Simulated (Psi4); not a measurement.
# NF3 (nitrogen trifluoride): CAM-B3LYP/cc-pVTZ

Aim: the vertical ionisation energy of NF3 (nitrogen trifluoride) at CAM-B3LYP/cc-pVTZ, from 2 runs. 

The calculation is run with Psi4 1.11.

**The experiment to reproduce.**

NIST CCCBDB quotes, for the gas: dipole moment 0.23 D.

How close the calculation comes is told below.

## Step 1: The molecule

NF3 has 4 atoms, charge 0, and is taken as a singlet. SMILES: `FN(F)F`. The coordinates come from a PBE0-D4/def2-TZVP relaxation.

Bond lengths: F1–N2 1.360 Å, N2–F3 1.360 Å, N2–F4 1.360 Å. Angles: F1–N2–F3 102.1°, F1–N2–F4 102.1°, F3–N2–F4 102.1°.

## Step 2: Energy and gradient at CAM-B3LYP/cc-pVTZ

f3n.xyz

```xyz
4
F3N
F      0.614010     0.000340     1.066930
N      0.353420    -0.074150    -0.266250
F     -0.636280    -1.006490    -0.312240
F     -0.331150     1.080310    -0.488440
```

run.py

```python
import psi4

psi4.set_memory('2200 MB')
psi4.set_num_threads(1)
psi4.set_output_file('output.dat', False)

with open('f3n.xyz') as f:
    atoms = ''.join(f.readlines()[2:])
mol = psi4.geometry('0 1\n' + atoms + 'symmetry c1')

options = {'basis': 'cc-pVTZ', 'reference': 'rks', 'puream': True, 'e_convergence': 1e-09, 'd_convergence': 1e-08, 'scf_type': 'pk', 'dft_radial_points': 99, 'dft_spherical_points': 590}
psi4.set_options(options)

E, wfn = psi4.gradient("cam-b3lyp", return_wfn=True)
psi4.oeprop(wfn, "MULLIKEN_CHARGES", "QUADRUPOLE", "WIBERG_LOWDIN_INDICES", title="CAM-B3LYP")
print('gradient / Eh bohr^-1')
print(E.np.round(6))
print(f'energy = {wfn.energy():.10f} Eh')
for k, v in sorted(psi4.core.scalar_variables().items()):
    print(f'{k:45s} {v:18.10f}')
```

On the command line:

```console
$ python run.py
```

output.dat (excerpt; [...] marks lines left out):

```text
[...]
  Running in c1 symmetry.
[...]
  Nuclear repulsion =  134.276059580442933
[...]
  Multiplicity = 1
[...]
  Nalpha       = 17
  Nbeta        = 17
[...]
    Number of basis functions: 120
[...]
   @RKS iter   1:  -354.03874233370300   -2.77411e-01   4.80642e-03 ADIIS/DIIS
[...]
   @RKS iter  11:  -354.13698412180662   -4.20641e-12   1.70360e-09 DIIS
[...]
    Orbital Energies [Eh]
    ---------------------
    Doubly Occupied:
       1A    -24.834656     2A    -24.834651     3A    -24.834641
       4A    -14.694466     5A     -1.473854     6A     -1.336942
       7A     -1.336934     8A     -0.910301     9A     -0.715547
      10A     -0.715545    11A     -0.672697    12A     -0.575867
      13A     -0.575865    14A     -0.528171    15A     -0.528169
      16A     -0.512779    17A     -0.428939
[...]
  @RKS Final Energy:  -354.13698412180662
   => Energetics <=
    Nuclear Repulsion Energy =            134.2760595804429329
    One-Electron Energy =                -758.2895443569218514
    Two-Electron Energy =                 298.2326319413578517
    DFT Exchange-Correlation Energy =     -28.3561312866855566
    Empirical Dispersion Energy =           0.0000000000000000
    VV10 Nonlocal Energy =                  0.0000000000000000
    Total Energy =                       -354.1369841218066199
[...]
  -Total Gradient:
     Atom            X                  Y                   Z
    ------   -----------------  -----------------  -----------------
       1       -0.000433857473    -0.000139734576    -0.002433856329
       2       -0.002628673214     0.000560539264     0.001984589453
       3        0.001800440001     0.001679028736     0.000053573076
       4        0.001273398924    -0.002098314678     0.000374311083
[...]
 Multipole Moments:
 ------------------------------------------------------------------------------------
     Multipole            Electronic (a.u.)      Nuclear  (a.u.)        Total (a.u.)
 ------------------------------------------------------------------------------------
 L = 1.  Multiply by 2.5417464519 to convert [e a0] to [Debye]
 Dipole X            :         -0.2198408            0.2619290            0.0420882
 Dipole Y            :          0.0461765           -0.0549564           -0.0087799
 Dipole Z            :          0.1656294           -0.1973249           -0.0316956
 Magnitude           :                                                    0.0534145
 L = 2.  Multiply by 1.3450342976 to convert [e a0^2] to [Debye ang]
 Quadrupole XX       :        -46.6725364           31.7249747          -14.9475618
 Quadrupole XY       :         -8.4609538            8.4469461           -0.0140077
[...]
  Mulliken Charges: (a.u.)
   Center  Symbol    Alpha    Beta     Spin     Total
       1     F     4.55598  4.55598  0.00000 -0.11195
       2     N     3.33207  3.33207  0.00000  0.33586
       3     F     4.55598  4.55598  0.00000 -0.11197
       4     F     4.55597  4.55597  0.00000 -0.11194
   Total alpha = 17.00000, Total beta = 17.00000, Total charge =  0.00000
  Wiberg Bond Indices using Orthogonal Lowdin Orbitals:
[...]
```

The script printed:

```text
gradient / Eh bohr^-1
[[-4.340e-04 -1.400e-04 -2.434e-03]
 [-2.629e-03  5.610e-04  1.985e-03]
 [ 1.800e-03  1.679e-03  5.400e-05]
 [ 1.273e-03 -2.098e-03  3.740e-04]]
energy = -354.1369841218 Eh
CURRENT ENERGY                                   -354.1369841218
CURRENT REFERENCE ENERGY                         -354.1369841218
DD SOLVATION ENERGY                                 0.0000000000
DFT FUNCTIONAL TOTAL ENERGY                      -354.1369841218
DFT TOTAL ENERGY                                 -354.1369841218
DFT VV10 ENERGY                                     0.0000000000
DFT XC ENERGY                                     -28.3561312867
GRID ELECTRONS ALPHA                               16.9999998537
GRID ELECTRONS BETA                                16.9999998537
GRID ELECTRONS TOTAL                               33.9999997073
NUCLEAR REPULSION ENERGY                          134.2760595804
ONE-ELECTRON ENERGY                              -758.2895443569
PCM POLARIZATION ENERGY                             0.0000000000
PE ENERGY                                           0.0000000000
SCF ITERATION ENERGY                             -354.1369841218
SCF ITERATIONS                                     11.0000000000
SCF TOTAL ENERGY                                 -354.1369841218
TWO-ELECTRON ENERGY                               298.2326319414
XC GRID RADIAL POINTS                              99.0000000000
XC GRID SPHERICAL POINTS                          590.0000000000
XC GRID TOTAL POINTS                           223949.0000000000
```

Wall time 37 s (1 thread of Intel Xeon 6975P-C (Granite Rapids), shared host); peak memory 0.96 GiB.

## Step 3: The doublet cation at the same level

f3n.json

```json
{
  "schema_name": "qcschema_input",
  "schema_version": 1,
  "molecule": {
    "schema_name": "qcschema_molecule",
    "schema_version": 2,
    "symbols": ["F", "N", "F", "F"],
    "geometry": [1.16031074, 0.00064251, 2.01620549, 0.66786701, -0.14012319, -0.50313958, -1.20239494, -1.90199045, -0.59004809, -0.62578281, 2.04149003, -0.92301783],
    "molecular_charge": 1,
    "molecular_multiplicity": 2,
    "fix_symmetry": "c1",
    "fix_com": true,
    "fix_orientation": true
  },
  "driver": "gradient",
  "model": {
    "method": "cam-b3lyp",
    "basis": "cc-pVTZ"
  },
  "keywords": {
    "reference": "uks",
    "puream": true,
    "e_convergence": 1e-09,
    "d_convergence": 1e-08,
    "scf_type": "pk",
    "dft_radial_points": 99,
    "dft_spherical_points": 590,
    "maxiter": 100
  }
}
```

On the command line:

```console
$ psi4 --qcschema f3n.json -n 1 --memory 2200MB
```

stdout (excerpt; [...] marks lines left out):

```text
[...]
  Running in c1 symmetry.
[...]
  Nuclear repulsion =  134.276059561418833
[...]
  Multiplicity = 2
[...]
  Nalpha       = 17
  Nbeta        = 16
[...]
    Number of basis functions: 120
[...]
   @UKS iter   1:  -353.43534584534791    3.25985e-01   6.15540e-03 ADIIS/DIIS
[...]
   @UKS iter  13:  -353.64187383652461   -1.89289e-11   4.97602e-09 DIIS
[...]
   @S^2 Observed:                7.592057974E-01
[...]
  @UKS Final Energy:  -353.64187383652461
   => Energetics <=
    Nuclear Repulsion Energy =            134.2760595614188333
    One-Electron Energy =                -746.2805532967491899
    Two-Electron Energy =                 286.3845416964520609
    DFT Exchange-Correlation Energy =     -28.0219217976463320
    Empirical Dispersion Energy =           0.0000000000000000
    VV10 Nonlocal Energy =                  0.0000000000000000
    Total Energy =                       -353.6418738365246099
[...]
 Multipole Moments:
 ------------------------------------------------------------------------------------
     Multipole            Electronic (a.u.)      Nuclear  (a.u.)        Total (a.u.)
 ------------------------------------------------------------------------------------
 L = 1.  Multiply by 2.5417464519 to convert [e a0] to [Debye]
 Dipole X            :          1.6127855           -1.3357340            0.2770514
 Dipole Y            :         -0.3385152            0.2804165           -0.0580988
 Dipole Z            :         -1.2149868            1.0062791           -0.2087078
 Magnitude           :                                                    0.3516986
[...]
  -Total Gradient:
     Atom            X                  Y                   Z
    ------   -----------------  -----------------  -----------------
       1       -0.030810390543     0.008588781017     0.048326909382
       2        0.128512918178    -0.026960251851    -0.096813296583
       3       -0.051361079644    -0.007940925265     0.025677532446
       4       -0.046330043305     0.026314295919     0.022787576030
[...]
```

The result, in JSON:

```text
{
 "driver": "gradient",
 "model": {
  "method": "cam-b3lyp",
  "basis": "cc-pVTZ"
 },
 "success": true,
 "return_result": [-0.030810390543272226, 0.008588781017231161, 0.048326909381851024, 0.1285129181776252, -0.02696025185076921, -0.09681329658289803, -0.05136107964378683, -0.007940925265188248, 0.02567753244566428, -0.046330043304719876, 0.026314295919482644, 0.022787576030077333],
 "properties": {
  "calcinfo_nbasis": 120,
  "calcinfo_nmo": 120,
  "calcinfo_nalpha": 17,
  "calcinfo_nbeta": 16,
  "calcinfo_natom": 4,
  "nuclear_repulsion_energy": 134.27605956141883,
  "return_energy": -353.6418738365246,
  "return_gradient": [-0.030810390543272226, 0.008588781017231161, 0.048326909381851024, 0.1285129181776252, -0.02696025185076921, -0.09681329658289803, -0.05136107964378683, -0.007940925265188248, 0.02567753244566428, -0.046330043304719876, 0.026314295919482644, 0.022787576030077333],
  "scf_one_electron_energy": -746.2805532967492,
  "scf_two_electron_energy": 286.38454169645206,
  "scf_xc_energy": -28.021921797646332,
  "scf_dipole_moment": [0.277051443609466, -0.05809876698973082, -0.20870776102645117],
  "scf_total_energy": -353.6418738365246,
  "scf_total_gradient": [-0.030810390543272226, 0.008588781017231161, 0.048326909381851024, 0.1285129181776252, -0.02696025185076921, -0.09681329658289803, -0.05136107964378683, -0.007940925265188248, 0.02567753244566428, -0.046330043304719876, 0.026314295919482644, 0.022787576030077333],
  "scf_iterations": 13
 }
}
```

Wall time 47 s (1 thread of Intel Xeon 6975P-C (Granite Rapids), shared host); peak memory 0.95 GiB.

## Step 4: Summary of results

Level: CAM-B3LYP/cc-pVTZ.

| quantity | value |
| --- | --- |
| singlet NF3: total energy | -354.13698 Eh |
| singlet NF3: dipole moment | 0.14 D |
| singlet NF3: HOMO energy | -11.67 eV |
| singlet NF3: LUMO energy | 2.23 eV |
| singlet NF3: HOMO–LUMO gap | 13.91 eV |
| singlet NF3: largest force on an atom | 0.172 eV/Å |
| doublet cation: total energy | -353.64187 Eh |
| doublet cation: HOMO energy (highest over α and β) | -22.72 eV |
| doublet cation: LUMO energy (lowest over α and β) | -15.25 eV |
| doublet cation: ⟨S²⟩ | 0.759 |
| doublet cation: largest force on an atom | 8.389 eV/Å |
| vertical ionisation energy (to the doublet cation) | 13.473 eV |

What this shows: The vertical ionisation energy comes to 13.47 eV (1300 kJ/mol). −ε(HOMO) before ionisation, 11.67 eV, is 1.80 eV below this ionisation energy. Mulliken charges (singlet NF3) run from -0.11 on F3 to +0.34 on N2. At CAM-B3LYP/cc-pVTZ: Experiment gives 0.23 D for the dipole moment (NIST CCCBDB), so the computed value is 0.09 D (41 %) too low.
